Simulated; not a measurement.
CuI: computed property card

CuI:
```
CELL_PARAMETERS angstrom
      0.00000     3.01036     3.01036
      3.01036     0.00000     3.01036
      3.01036     3.01036     0.00000
ATOMIC_POSITIONS crystal
  Cu 0.75000 0.75000 0.75000
  I  0.00000 0.00000 0.00000
```

Space group F-43m (No. 216), zinc blende; conventional cell a = 6.0207 Å, b = 6.0207 Å, c = 6.0207 Å, α = 90.00°, β = 90.00°, γ = 90.00°.

Method: r²SCAN (plane waves, PAW). Structure relaxed to zero pressure with the same functional. Other levels are named where they apply.

**Cell and energy**

* **Volume per atom**: 27.28 Å³
* **Density**: 5.80 g/cm³
* **Formation energy from the elements (no fitted shifts)**: -0.19 eV/atom

**Electronic structure**

* **Band gap**: 1.67 eV (direct)
* **Valence-band maximum**: at Γ
* **Conduction-band minimum**: at Γ
* **Electron effective mass**: 0.18 mₑ (isotropic)
* **Hole effective mass, band 1 of 3 at the edge**: 0.71 along [100], 3.2 along [110], 1.5 along [111] (mₑ)
* **Hole effective mass, band 2 of 3 at the edge**: 0.71 along [100], 0.71 along [110], 1.5 along [111] (mₑ)
* **Hole effective mass, band 3 of 3 at the edge**: 0.29 along [100], 0.22 along [110], 0.20 along [111] (mₑ)
* **HSE06 gap on the r²SCAN cell**: 2.66 eV
* **Gap with spin–orbit coupling**: 1.52 eV

**Mechanics**

- Bulk modulus (Birch–Murnaghan fit) = 43.8 GPa
- Pressure derivative B′ = 5.2
- Elastic constants (relaxed ions, GPa) = C11 = 56.1, C12 = 37.7, C44 = 22.9
- Mechanical stability = stable (all eigenvalues of C positive)
- Hill bulk and shear moduli = 43.8 and 15.9 GPa
- Young's modulus = 42.4 GPa
- Poisson's ratio = 0.34
- Debye temperature from the elastic constants = 184 K
- Piezoelectric stress constants (proper, relaxed ions, C/m²) = e14 = e25 = e36 = 0.08

**Dielectric response**

- Electronic dielectric constant ε∞ (DFPT) = 5.71
- Static dielectric constant ε0 (ions relaxed, cell fixed) = 7.07
- Born charges (a third of the trace) = Cu +1.04, I -1.04 e
- Largest static χ(2) component = 2.3 pm/V

**Phonons**

Highest zone-centre frequency (without LO–TO term): 3.88 THz
Zone-centre stability: no imaginary mode at Γ
Dynamical stability on the path: stable (no imaginary branch)
Zero-point energy: 18.8 meV/atom
Vibrational entropy at 300 K: 46.2 J/(K·mol of atoms)

**Charges**

- Bader charges = Cu +0.38, I -0.38 e

Measured values beside these (the calculation is for a static lattice, so differences also hold thermal and zero-point effects unless the basis says static lattice):

```tsv
quantity	measured	r²SCAN	basis and source
gap (eV)	3.12	1.67 (1.52 with spin–orbit coupling); HSE06 2.66	temperature not stated; as given in arXiv:2211.14644
a (Å)	6.053	6.021	temperature not stated; as given in arXiv:2305.18931
B₀ (GPa)	36.6	43.8	temperature not stated; as given in Abhijith M. Gopakumar, M. K. Gupta, R. Mittal et al., Physical Chemistry Chemical Physics (2017), arXiv:1612.07068
ε∞	4.84	5.71	temperature not stated; square of the low-frequency refractive index; as given in Yuwei Li, Jifeng Sun, David J. Singh, Physical Review Materials (2018), arXiv:1803.04771
ΔH_f (eV/atom)	-0.35	-0.19	room temperature; 298 K; as given in Amanda Wang, Ryan Kingsbury, Matthew McDermott et al., Scientific Reports (2021), doi:10.1038/s41598-021-94550-5
```

Symmetry was held in the r²SCAN relaxation. The run is not spin-polarised. Signs of piezoelectric constants follow the polarity of the cell as given. The references are the lowest solids computed at this level, not always the standard phases. Scalar-relativistic: spin–orbit coupling is off unless named, which matters more the heavier the elements.

Potentials: the earlier of the program's two PAW sets. The files were generated under PBE; for other functionals the program regenerates the frozen cores, and for LDA and PBEsol the local potential too.
